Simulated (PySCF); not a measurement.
HLi, charge -1, doublet, at the geometry of the source list (a state made from the parent by changing its charge; the spin is typed, not shown lowest) (in this run its highest filled SCF level lies above zero, so its values depend strongly on the basis, on diffuse functions most of all); DF-CAMB3LYP/6-31G* (PySCF).

Input for PySCF:
```python
from pyscf import gto, scf, dft

mol = gto.M(
    atom='''
Li    0.38270000    0.11610000   -0.55960000
H    -0.38270000   -0.11610000    0.55960000
''',
    basis='6-31g*',
    charge=-1,
    spin=1,
    verbose=4,
)

mf = dft.UKS(mol)
mf.xc = 'camb3lyp'
mf = mf.density_fit(auxbasis='def2-universal-jkfit')
mf.kernel()
```

Output, abridged:

```
PySCF version 2.14.0

[INPUT] verbose = 4
[INPUT] num. atoms = 2
[INPUT] num. electrons = 5
[INPUT] charge = -1
[INPUT] spin (= nelec alpha-beta = 2S) = 1
[INPUT] symmetry False subgroup None
[INPUT] Mole.unit = angstrom
[INPUT] Symbol           X                Y                Z      unit          X                Y                Z       unit  Magmom
[INPUT]  1 Li     0.382700000000   0.116100000000  -0.559600000000 AA    0.723198187871   0.219397203062  -1.057490739307 Bohr   0.0
[INPUT]  2 H     -0.382700000000  -0.116100000000   0.559600000000 AA   -0.723198187871  -0.219397203062   1.057490739307 Bohr   0.0

nuclear repulsion = 1.15403825391246
number of shells = 8
number of NR pGTOs = 31
number of NR cGTOs = 16
basis = 6-31g*
ecp = {}

******** <class 'pyscf.df.df_jk.DFUKS'> ********
method = DFUKS
initial guess = minao
damping factor = 0
level_shift factor = 0
DIIS = <class 'pyscf.scf.diis.CDIIS'>
diis_start_cycle = 1
diis_space = 8
diis_damp = 0
SCF conv_tol = 1e-09
SCF conv_tol_grad = None
SCF max_cycles = 50
direct_scf = False
number electrons alpha = 3  beta = 2
XC library pyscf.dft.libxc version 7.1.2
    S. Lehtola, C. Steigemann, M. J. T. Oliveira, and M. A. L. Marques,  SoftwareX 7, 1–5 (2018)
XC functionals = camb3lyp
    T. Yanai, D. P. Tew, and N. C. Handy,  Chem. Phys. Lett. 393, 51 (2004)
radial grids:
    Treutler-Ahlrichs [JCP 102, 346 (1995); DOI:10.1063/1.469408] (M4) radial grids

becke partition: Becke, JCP 88, 2547 (1988); DOI:10.1063/1.454033
pruning grids: <function nwchem_prune>
grids dens level: 3
symmetrized grids: False
atomic radii adjust function: <function treutler_atomic_radii_adjust>
small_rho_cutoff = 0
Set gradient conv threshold to 3.16228e-05
tot grids = 23536
******** <class 'pyscf.df.df.DF'> ********
auxbasis = def2-universal-jkfit
Create RSH-DF object <pyscf.df.df.DF object> for omega=0.33
******** <class 'pyscf.df.df.DF'> ********
auxbasis = auxmol.basis = def2-universal-jkfit
init E= -7.88675338676193

cycle= 1 E= -8.01532848625942  delta_E= -0.129  |g|= 0.137  |ddm|= 0.818
cycle= 2 E= -8.0417460525383  delta_E= -0.0264  |g|= 0.0385  |ddm|= 0.541
cycle= 3 E= -8.04395126368756  delta_E= -0.00221  |g|= 0.0073  |ddm|= 0.109
cycle= 4 E= -8.0442934509361  delta_E= -0.000342  |g|= 0.0018  |ddm|= 0.101
cycle= 5 E= -8.04431300970665  delta_E= -1.96e-05  |g|= 0.00061  |ddm|= 0.0238
cycle= 6 E= -8.04431479667111  delta_E= -1.79e-06  |g|= 0.000207  |ddm|= 0.00593
cycle= 7 E= -8.04431498028989  delta_E= -1.84e-07  |g|= 3.01e-05  |ddm|= 0.00118
cycle= 8 E= -8.04431498480536  delta_E= -4.52e-09  |g|= 4.85e-06  |ddm|= 0.000319
cycle= 9 E= -8.0443149849178  delta_E= -1.12e-10  |g|= 7.38e-07  |ddm|= 5.06e-05
Extra cycle  E= -8.04431498492003  delta_E= -2.23e-12  |g|= 3.02e-07  |ddm|= 4.99e-06
converged SCF energy = -8.04431498492003  <S^2> = 0.75065726  2S+1 = 2.0006572
```
